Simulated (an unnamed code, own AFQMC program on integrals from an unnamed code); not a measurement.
# CH₃Al (singlet): AFQMC on the coupled-cluster ladder at distance Al1–C2 = 2.998 Å, cc-pVDZ

How near does AFQMC come to the top of the ladder for CH₃Al (singlet)?

Method: cc-pVDZ, frozen cores; program: unnamed code, Gaussian basis, and an in-house AFQMC program on its integrals; all values are calculated.

The runs, in order: PBE (unrestricted); r2SCAN (unrestricted); PBE0 (unrestricted); B3LYP (unrestricted); wB97M-V (unrestricted); B2PLYP (unrestricted); CCSD(T) on RHF; CCSDT(Q) on RHF; Phaseless AFQMC, CISD trial on RHF; Phaseless AFQMC, single-determinant trial on RHF; UHF; CCSD(T) on UHF; CCSDT(Q) on UHF; Phaseless AFQMC, CISD trial on UHF; Phaseless AFQMC, single-determinant trial on UHF.

1 further run of the same task is left out (it didn't finish).

## Step 1: What is computed

The geometry derives from a PBE0/def2-TZVP stationary point (not a proven minimum). One bond is set to the value named and the two fragments are kept rigid.

5 atoms, charge 0, spin multiplicity 1.

Atoms are counted from 1 here; the program's logs count them from 0.

Bond lengths: Al1–H3 1.583 Å, Al1–H4 1.583 Å, C2–H5 1.084 Å. Angles: H3–Al1–H4 129.7°.

## Step 2: PBE (unrestricted)

File in.yaml:

```yaml
crystal:
  periodic: [false, false, false]
  atoms:
    - {symbol: Al, position_ang: [0.000000, 0.000000, 0.922630]}
    - {symbol: C, position_ang: [0.000000, 0.000000, -2.075370]}
    - {symbol: H, position_ang: [0.000000, 1.432477, 1.595744]}
    - {symbol: H, position_ang: [0.000000, -1.432476, 1.595744]}
    - {symbol: H, position_ang: [0.000000, 0.000000, -3.159059]}
basis:
  gaussian: {orbitals: cc-pVDZ}
magnetization: {spin_polarized: true, initial_magnetization: 0}
hamiltonian: {xc: {name: PBE}}
output: {orbitals: {seedname: orbitals}}
```

Launch:

```bash
> dft run in.yaml --threads 1 --pin off --events-out ev --progress --plain --max-ram 1382MiB
```

The program printed:

```text
Functional definition: PBE
  name "PBE"
  cite "Perdew, Burke & Ernzerhof, Phys. Rev. Lett. 77, 3865 (1996) doi:10.1103/PhysRevLett.77.3865"
  parent pbe
  parameter kappa = 0.804
  parameter beta = 0.06672455060314922
  exchange = pbe_x(kappa = kappa, mu = beta*pi^2/3)
  correlation = pbe_c(beta = beta)
607 factors; their error is unknown
mean field evaluation 1: about -7663.1386 eV, gradient 2.5e1 eV
mean field evaluation 2: about -7602.5883 eV, gradient 5.5e1 eV
mean field evaluation 4: about -7668.9260 eV, gradient 4.0e0 eV
mean field evaluation 8: about -7668.9259 eV, gradient 4.0e0 eV
mean field evaluation 16: about -7669.0161 eV, gradient 4.4e-6 eV
mean field evaluation 32: about -7669.8813 eV, gradient 2.2e-1 eV
mean field evaluation 64: about -7669.0204 eV, gradient 2.0e-1 eV
mean field evaluation 96: about -7669.8942 eV, gradient 2.1e-6 eV
mean field evaluation 128: about -7669.3307 eV, gradient 2.3e0 eV
mean field evaluation 160: about -7669.7431 eV, gradient 1.6e0 eV
mean field -7669.89423086 eV, -281.8634141429 hartree, gradient 4.6e-6 eV, S^2 1.005882; 16 other end points of the search recorded, 0 dependent functions left out
reference -7669.89427073 eV, -281.8634156083 hartree; 11, 11 occupied and 36, 36 virtual orbitals, 607 factors
Total energy: -7669.89427073 eV, -281.8634156083 hartree
```

It took 12 s on 1 thread of Arm Neoverse V2, shared host.

From the report: ⟨S²⟩ of the determinant 1.006 (pure singlet: 0.00). The determinant is far from a pure spin state, so its energy mixes those of several spin states (harmless only where they are near-degenerate, as at dissociation).

## Step 3: r2SCAN (unrestricted)

Edit in.yaml of step 2 so:

```diff
@@ -11,3 +11,2 @@
 magnetization: {spin_polarized: true, initial_magnetization: 0}
-hamiltonian: {xc: {name: PBE}}
-output: {orbitals: {seedname: orbitals}}
+hamiltonian: {xc: {name: r2SCAN}}
```

The command is unchanged.

The program printed, cut to the lines that bear on the results:

```text
Functional definition: r2SCAN
  name "r2SCAN"
  cite "Furness, Kaplan, Ning, Perdew & Sun, J. Phys. Chem. Lett. 11, 8208 (2020) doi:10.1021/acs.jpclett.0c02405"
  cite "Furness, Kaplan, Ning, Perdew & Sun, J. Phys. Chem. Lett. 11, 9248 (2020) doi:10.1021/acs.jpclett.0c03077"
  parent r2scan
[...]
607 factors; their error is unknown
[...]
mean field -7673.91465682 eV, -282.0111620718 hartree, gradient 6.3e-6 eV, S^2 1.013729; 15 other end points of the search recorded, 0 dependent functions left out
reference -7673.91467196 eV, -282.0111626282 hartree; 11, 11 occupied and 36, 36 virtual orbitals, 607 factors
Total energy: -7673.91467196 eV, -282.0111626282 hartree
```

Run time: 29 s. Hardware: 1 thread of Arm Neoverse V2, shared host.

From the report: ⟨S²⟩ of the determinant 1.014 (pure singlet: 0.00). The determinant is far from a pure spin state, so its energy mixes those of several spin states (harmless only where they are near-degenerate, as at dissociation).

## Step 4: PBE0 (unrestricted)

Edit in.yaml of step 3 so:

```diff
@@ -11,2 +11,3 @@
 magnetization: {spin_polarized: true, initial_magnetization: 0}
-hamiltonian: {xc: {name: r2SCAN}}
+hamiltonian: {xc: {name: PBE0}}
+output: {orbitals: {seedname: orbitals}}
```

Launched as before.

The program printed, cut to the lines that bear on the results:

```text
Functional definition: PBE0
  name "PBE0"
  cite "Adamo & Barone, J. Chem. Phys. 110, 6158 (1999) doi:10.1063/1.478522"
  cite "Perdew, Burke & Ernzerhof, Phys. Rev. Lett. 77, 3865 (1996) doi:10.1103/PhysRevLett.77.3865"
  parent pbe
[...]
443 factors; integrals over basis functions are off by at most 9.7e-4 eV
[...]
mean field -7670.59242422 eV, -281.8890722757 hartree, gradient 7.0e-6 eV, S^2 1.006379; 9 other end points of the search recorded, 0 dependent functions left out
reference -7670.59245433 eV, -281.8890733825 hartree; 11, 11 occupied and 36, 36 virtual orbitals, 443 factors
Total energy: -7670.59245433 eV, -281.8890733825 hartree
```

Run time: 8.5 s. Hardware: 1 thread of Arm Neoverse V2, shared host.

From the report: ⟨S²⟩ of the determinant 1.006 (pure singlet: 0.00). The determinant is far from a pure spin state, so its energy mixes those of several spin states (harmless only where they are near-degenerate, as at dissociation).

## Step 5: B3LYP (unrestricted)

Edit in.yaml of step 4 so:

```diff
@@ -11,3 +11,2 @@
 magnetization: {spin_polarized: true, initial_magnetization: 0}
-hamiltonian: {xc: {name: PBE0}}
-output: {orbitals: {seedname: orbitals}}
+hamiltonian: {xc: {name: B3LYP}}
```

Same command.

The program printed, cut to the lines that bear on the results:

```text
Functional definition: B3LYP
  name "B3LYP"
  cite "Stephens, Devlin, Chabalowski & Frisch, J. Phys. Chem. 98, 11623 (1994) doi:10.1021/j100096a001"
  cite "Becke, Phys. Rev. A 38, 3098 (1988) doi:10.1103/PhysRevA.38.3098"
  cite "Lee, Yang & Parr, Phys. Rev. B 37, 785 (1988) doi:10.1103/PhysRevB.37.785"
  cite "Vosko, Wilk & Nusair, Can. J. Phys. 58, 1200 (1980) doi:10.1139/p80-159"
[...]
443 factors; integrals over basis functions are off by at most 9.7e-4 eV
[...]
mean field -7675.99964116 eV, -282.0877838333 hartree, gradient 2.6e-6 eV, S^2 1.004806; 9 other end points of the search recorded, 0 dependent functions left out
reference -7675.99987695 eV, -282.0877924983 hartree; 11, 11 occupied and 36, 36 virtual orbitals, 443 factors
Total energy: -7675.99987695 eV, -282.0877924983 hartree
```

Run time: 8.5 s. Hardware: 1 thread of Arm Neoverse V2, shared host.

From the report: ⟨S²⟩ of the determinant 1.005 (pure singlet: 0.00). The determinant is far from a pure spin state, so its energy mixes those of several spin states (harmless only where they are near-degenerate, as at dissociation).

## Step 6: wB97M-V (unrestricted)

Edit in.yaml of step 5 so:

```diff
@@ -11,2 +11,3 @@
 magnetization: {spin_polarized: true, initial_magnetization: 0}
-hamiltonian: {xc: {name: B3LYP}}
+hamiltonian: {xc: {name: wB97M-V}}
+output: {orbitals: {seedname: orbitals}}
```

Launched as before.

The program printed, cut to the lines that bear on the results:

```text
Functional definition: wB97M-V
  name "wB97M-V"
  cite "Mardirossian & Head-Gordon, J. Chem. Phys. 144, 214110 (2016) doi:10.1063/1.4952647"
  cite "Becke, J. Chem. Phys. 107, 8554 (1997) doi:10.1063/1.475007"
  cite "Vydrov & Van Voorhis, J. Chem. Phys. 133, 244103 (2010) doi:10.1063/1.3521275"
  # Of w^i u^j: cxij and so on, Table III.
[...]
  gx(w, u) = 1 - cx + cx01*u + cx10*w
  gss(w, u) = css00 + css04*u^4 + css10*w + css20*w^2 + css43*w^4*u^3
  gos(w, u) = cos00 + cos10*w + (cos20 + cos21*u)*w^2 + (cos60 + cos61*u)*w^6
[...]
      + integral(e_c_pw_mod_opposite_spin*gos(b97_w_opposite, b97_u_opposite)) + vv10(b, c)
443 factors; integrals over basis functions are off by at most 9.7e-4 eV
165 factors; integrals over basis functions are off by at most 2.7e-5 eV
[...]
mean field -7673.64220317 eV, -282.0011495850 hartree, gradient 1.3e-6 eV, S^2 1.001614; 9 other end points of the search recorded, 0 dependent functions left out
reference -7673.64224934 eV, -282.0011512817 hartree; 11, 11 occupied and 36, 36 virtual orbitals, 443 factors
Total energy: -7673.64224934 eV, -282.0011512817 hartree
```

Run time: 61 s. Hardware: 1 thread of Arm Neoverse V2, shared host.

From the report: ⟨S²⟩ of the determinant 1.002 (pure singlet: 0.00). The determinant is far from a pure spin state, so its energy mixes those of several spin states (harmless only where they are near-degenerate, as at dissociation).

## Step 7: B2PLYP (unrestricted)

Edit in.yaml of step 6 so:

```diff
@@ -11,3 +11,3 @@
 magnetization: {spin_polarized: true, initial_magnetization: 0}
-hamiltonian: {xc: {name: wB97M-V}}
-output: {orbitals: {seedname: orbitals}}
+hamiltonian: {xc: {name: B2PLYP}}
+correlation: {electrons: outside_noble_gas}
```

Same command.

The program printed, cut to the lines that bear on the results:

```text
Functional definition: B2PLYP
  name "B2PLYP"
  cite "Grimme, J. Chem. Phys. 124, 034108 (2006) doi:10.1063/1.2148954"
  cite "Becke, Phys. Rev. A 38, 3098 (1988) doi:10.1103/PhysRevA.38.3098"
  cite "Lee, Yang & Parr, Phys. Rev. B 37, 785 (1988) doi:10.1103/PhysRevB.37.785"
[...]
443 factors; integrals over basis functions are off by at most 9.7e-4 eV
[...]
mean field -7669.02747782 eV, -281.8315615562 hartree, gradient 1.5e-9 eV, S^2 1.006374; 13 other end points of the search recorded, 0 dependent functions left out
6 core orbitals not correlated: weight in the atoms' cores, before any rotation towards them, 1.000 or more for the frozen orbitals, at most 0.000 for the correlated occupied ones
reference -7669.02763085 eV, -281.8315671803 hartree; 5, 5 occupied and 36, 36 virtual orbitals, 443 factors
second order -5.66423575 eV of doubles, -0.00000000 eV of singles
Total energy: -7670.55697451 eV, -281.8877695229 hartree
```

Wall time 24 s (1 thread of Arm Neoverse V2, shared host).

From the report: ⟨S²⟩ of the determinant 1.006 (pure singlet: 0.00). The determinant is far from a pure spin state, so its energy mixes those of several spin states (harmless only where they are near-degenerate, as at dissociation).

## Step 8: CCSD(T) on RHF

Edit in.yaml of step 7 so:

```diff
@@ -10,4 +10,3 @@
   gaussian: {orbitals: cc-pVDZ}
-magnetization: {spin_polarized: true, initial_magnetization: 0}
-hamiltonian: {xc: {name: B2PLYP}}
-correlation: {electrons: outside_noble_gas}
+magnetization: {spin_polarized: false}
+correlation: {method: ccsd_t, electrons: outside_noble_gas, hamiltonian_folder: ham}
```

Same command.

The program printed, cut to the lines that bear on the results:

```text
Functional definition: HF
  name "HF"
  cite "Fock, Z. Phys. 61, 126 (1930) doi:10.1007/BF01340294"
  parent pbe
[...]
443 factors; integrals over basis functions are off by at most 9.7e-4 eV
[...]
mean field -7652.75932471 eV, -281.2337179567 hartree, gradient 5.4e-6 eV, S^2 0.000000; 7 other end points of the search recorded, 0 dependent functions left out; unrestricted orbitals would lower it
[...]
determinant -7652.75932471 eV, -281.2337179567 hartree, with singles and doubles -7658.73580538 eV, -281.4533495701 hartree
determinant -7652.55319280 eV, -281.2261427486 hartree, with singles and doubles -7658.32354515 eV, -281.4381992863 hartree
determinant -7652.75932471 eV, -281.2337179567 hartree, with singles and doubles -7658.76262512 eV, -281.4543351775 hartree
determinant -7652.55319280 eV, -281.2261427486 hartree, with singles and doubles -7658.40054854 eV, -281.4410291084 hartree
[...]
unrestricted determinant -7654.22875714 eV, -281.2877186025 hartree, S^2 1.3850
6 core orbitals not correlated: weight in the atoms' cores, before any rotation towards them, 1.000 or more for the frozen orbitals, at most 0.000 for the correlated occupied ones
reference -7652.75932471 eV, -281.2337179567 hartree; 5, 5 occupied and 36, 36 virtual orbitals, 443 factors
second order -4.81630636 eV of doubles, -0.00000000 eV of singles
cycle   1  -6.00329413 eV  change    6.3e-6 eV  update   2.8e-6
perturbative correction -0.37668244 eV, -0.0138428243 hartree
Total energy: -7659.13930129 eV, -281.4681777712 hartree
```

Run time: 5 s. Hardware: 1 thread of Arm Neoverse V2, shared host.

From the report: correlation -6.3800 eV; T1 0.070; largest double amplitude 0.14.

This run also writes the integrals to the folder ham.

## Step 9: CCSDT(Q) on RHF

Edit in.yaml of step 8 so:

```diff
@@ -11,2 +11,2 @@
 magnetization: {spin_polarized: false}
-correlation: {method: ccsd_t, electrons: outside_noble_gas, hamiltonian_folder: ham}
+correlation: {method: ccsdt_q, electrons: outside_noble_gas}
```

The command is unchanged.

The program printed, cut to the lines that bear on the results:

```text
Functional definition: HF
  name "HF"
  cite "Fock, Z. Phys. 61, 126 (1930) doi:10.1007/BF01340294"
  parent pbe
[...]
858 factors; integrals over basis functions are off by at most 2.0e-7 eV
[...]
mean field -7652.75934550 eV, -281.2337187204 hartree, gradient 5.4e-6 eV, S^2 0.000000; 7 other end points of the search recorded, 0 dependent functions left out; unrestricted orbitals would lower it
[...]
determinant -7652.75934550 eV, -281.2337187204 hartree, with singles and doubles -7658.73582965 eV, -281.4533504620 hartree
determinant -7652.55322249 eV, -281.2261438398 hartree, with singles and doubles -7658.32358473 eV, -281.4382007405 hartree
determinant -7652.75934550 eV, -281.2337187204 hartree, with singles and doubles -7658.76265122 eV, -281.4543361367 hartree
determinant -7652.55322249 eV, -281.2261438398 hartree, with singles and doubles -7658.40059251 eV, -281.4410307242 hartree
[...]
unrestricted determinant -7654.22879917 eV, -281.2877201470 hartree, S^2 1.3850
6 core orbitals not correlated: weight in the atoms' cores, before any rotation towards them, 1.000 or more for the frozen orbitals, at most 0.000 for the correlated occupied ones
reference -7652.75934550 eV, -281.2337187204 hartree; 5, 5 occupied and 36, 36 virtual orbitals, 858 factors
second order -4.81636312 eV of doubles, -0.00000000 eV of singles
cycle   1  -5.46836813 eV  change   -6.5e-1 eV  update   1.6e-1
[...]
cycle  32  -6.44995119 eV  change   -2.1e-7 eV  update   1.2e-6
perturbative correction -0.15568286 eV, -0.0057212395 hartree
Total energy: -7659.36497954 eV, -281.4764712941 hartree
```

It took 16 s on 1 thread of Arm Neoverse V2, shared host.

From the report: correlation -6.6056 eV; T1 0.095; largest double amplitude 0.25.

## Step 10: Phaseless AFQMC, CISD trial on RHF

It reads the integrals that the CCSD(T) run on this determinant wrote.

Launch:

```bash
> afqmc ham --method phaseless --trial cisd --walkers 60 --populations 1 --least-time 40 --time-step 0.005 --steps-per-block 50 --equilibration-blocks 40 --max-blocks 300 --target-error 0.00076 --factor-cut 1e-05 --seed 5272 --release-times 0.24,0.51,0.99,1.62,2.4 --release-step 0.03 --release-every 4 --taylor-order 6
```

The program printed:

```text
orbitals 41  electrons 5 5  factors 294 of 443
reference energy -281.23371796 Eh
CCSD correlation -0.22061680 Eh in 19 cycles, weight of the determinant in the CISD state 0.7726
energy of the start -281.454335 Eh
 block  time / (1/Eh)  mean weight  energy / Eh
     1     0.250  0.9998  -281.451280
     2     0.500  1.0029  -281.452879
     3     0.750  1.0010  -281.454344
     4     1.000  0.9987  -281.456450
     5     1.250  1.0006  -281.457585
     6     1.500  1.0012  -281.459318
     7     1.750  0.9983  -281.461081
     8     2.000  0.9970  -281.463088
     9     2.250  1.0001  -281.463982
    10     2.500  0.9980  -281.463112
    17     4.250  0.9996  -281.457175
    25     6.250  1.0004  -281.461059
    33     8.250  0.9995  -281.459083
    41    10.250  1.0004  -281.472783
    49    12.250  1.0004  -281.464432
    57    14.250  0.9997  -281.464409
    65    16.250  1.0001  -281.463957
    73    18.250  1.0006  -281.460091
    81    20.250  1.0010  -281.461615
    89    22.250  0.9984  -281.468882
    97    24.250  1.0000  -281.462100
   105    26.250  1.0001  -281.474064
   113    28.250  1.0000  -281.468443
   121    30.250  0.9982  -281.462696
   129    32.250  1.0019  -281.467740
   137    34.250  1.0009  -281.461629
   145    36.250  1.0019  -281.460373
   153    38.250  1.0003  -281.455902
   161    40.250  0.9998  -281.477685
   169    42.250  1.0021  -281.476777
   177    44.250  0.9990  -281.466138
   185    46.250  1.0006  -281.460992
   193    48.250  1.0011  -281.453749
   201    50.250  0.9988  -281.488896
   209    52.250  0.9982  -281.482708
   217    54.250  1.0008  -281.464504
   225    56.250  1.0009  -281.469331
   233    58.250  1.0005  -281.473344
   241    60.250  1.0006  -281.475659
   249    62.250  1.0014  -281.470348
   257    64.250  0.9999  -281.471212
   265    66.250  1.0004  -281.470372
   273    68.250  0.9970  -281.472012
   281    70.250  1.0021  -281.467102
   289    72.250  1.0017  -281.454501
   297    74.250  1.0015  -281.460315
   305    76.250  1.0011  -281.457930
   313    78.250  0.9989  -281.448874
   321    80.250  1.0014  -281.461959
   329    82.250  0.9996  -281.465189
   337    84.250  1.0006  -281.507630
blocks merged  error / Eh  count
     1  0.000570  300
     2  0.000720  150
     4  0.000900  75
     8  0.001104  37
    16  0.001320  18
    32  0.000933  9
released: time / (1/Eh)  energy / Eh  error  mean overlap
  0.24  -281.469374  0.001052  0.9950
  0.51  -281.469757  0.001317  0.9955
  0.99  -281.470503  0.001180  0.9860
  1.62  -281.470634  0.001420  0.9865
  2.40  -281.472574  0.002253  0.9601
energy -281.468144 +/- 0.001320 Eh
```

Energy -7659.1384 ± 0.0359 eV. Caveats: constraint bias not in the error; error above the target.

## Step 11: Phaseless AFQMC, single-determinant trial on RHF

It reads the integrals that the CCSD(T) run on this determinant wrote.

Launch:

```bash
> afqmc ham --method phaseless --trial hf --walkers 120 --populations 1 --least-time 40 --time-step 0.005 --steps-per-block 20 --equilibration-blocks 160 --max-blocks 600 --target-error 0.00228 --factor-cut 1e-05 --seed 1040 --taylor-order 6
```

The program printed:

```text
orbitals 41  electrons 5 5  factors 294 of 443
reference energy -281.23371796 Eh
CCSD correlation -0.22061680 Eh in 19 cycles, weight of the determinant in the CISD state 0.7726
energy of the start -281.233718 Eh
 block  time / (1/Eh)  mean weight  energy / Eh
     1     0.100  1.0006  -281.273633
     2     0.200  1.0010  -281.299783
     3     0.300  1.0016  -281.325521
     4     0.400  1.0028  -281.351249
     5     0.500  1.0020  -281.362420
     6     0.600  1.0022  -281.370403
     7     0.700  1.0018  -281.383691
     8     0.800  1.0007  -281.395617
     9     0.900  1.0015  -281.410967
    10     1.000  1.0009  -281.408057
    20     2.000  0.9986  -281.410247
    39     3.900  1.0000  -281.455795
    58     5.800  1.0020  -281.455210
    77     7.700  0.9998  -281.464244
    96     9.600  0.9985  -281.436929
   115    11.500  0.9985  -281.493211
   134    13.400  0.9989  -281.484596
   153    15.300  1.0014  -281.470486
   172    17.200  0.9997  -281.484872
   191    19.100  1.0005  -281.517098
   210    21.000  1.0013  -281.469568
   229    22.900  1.0025  -281.450798
   248    24.800  0.9992  -281.470599
   267    26.700  0.9981  -281.462934
   286    28.600  1.0006  -281.481073
   305    30.500  0.9994  -281.475771
   324    32.400  0.9999  -281.530977
   343    34.300  1.0009  -281.465697
   362    36.200  0.9999  -281.493114
   381    38.100  1.0013  -281.495538
   400    40.000  1.0008  -281.450334
   419    41.900  0.9986  -281.443987
   438    43.800  0.9998  -281.458136
   457    45.700  1.0030  -281.461282
   476    47.600  0.9999  -281.479657
   495    49.500  1.0003  -281.461233
   514    51.400  0.9995  -281.479635
   533    53.300  0.9981  -281.480635
   552    55.200  0.9986  -281.460366
   571    57.100  1.0002  -281.426216
   590    59.000  0.9990  -281.486263
   609    60.900  0.9996  -281.464261
   628    62.800  1.0021  -281.482050
   647    64.700  0.9997  -281.447882
   666    66.600  0.9995  -281.441832
   685    68.500  1.0010  -281.454923
   704    70.400  0.9996  -281.449747
   723    72.300  1.0001  -281.474425
   742    74.200  1.0009  -281.524682
blocks merged  error / Eh  count
     1  0.001160  600
     2  0.001499  300
     4  0.001983  150
     8  0.002429  75
    16  0.002904  37
    32  0.003141  18
    64  0.003285  9
energy -281.474703 +/- 0.003141 Eh
```

Energy -7659.3169 ± 0.0855 eV. Caveats: constraint bias not in the error.

## Step 12: UHF

Edit in.yaml of step 9 so:

```diff
@@ -10,3 +10,4 @@
   gaussian: {orbitals: cc-pVDZ}
-magnetization: {spin_polarized: false}
-correlation: {method: ccsdt_q, electrons: outside_noble_gas}
+magnetization: {spin_polarized: true, initial_magnetization: 0}
+hamiltonian: {xc: hf}
+output: {orbitals: {seedname: orbitals}}
```

Launch:

```bash
> dft run in.yaml --threads 1 --pin off --events-out ev --progress --plain --max-ram 1382MiB
```

The program printed, cut to the lines that bear on the results:

```text
Functional definition: HF
  name "HF"
  cite "Fock, Z. Phys. 61, 126 (1930) doi:10.1007/BF01340294"
  parent pbe
[...]
443 factors; integrals over basis functions are off by at most 9.7e-4 eV
[...]
mean field -7654.22875715 eV, -281.2877186027 hartree, gradient 1.3e-6 eV, S^2 1.384987; 15 other end points of the search recorded, 0 dependent functions left out
reference -7654.22875715 eV, -281.2877186027 hartree; 11, 11 occupied and 36, 36 virtual orbitals, 443 factors
Total energy: -7654.22875715 eV, -281.2877186027 hartree
```

Run time: 3.2 s. Hardware: 1 thread of Arm Neoverse V2, shared host.

From the report: ⟨S²⟩ of the determinant 1.385 (pure singlet: 0.00). The determinant is far from a pure spin state, so its energy mixes those of several spin states (harmless only where they are near-degenerate, as at dissociation).

(Continued in part 2 of 2.)
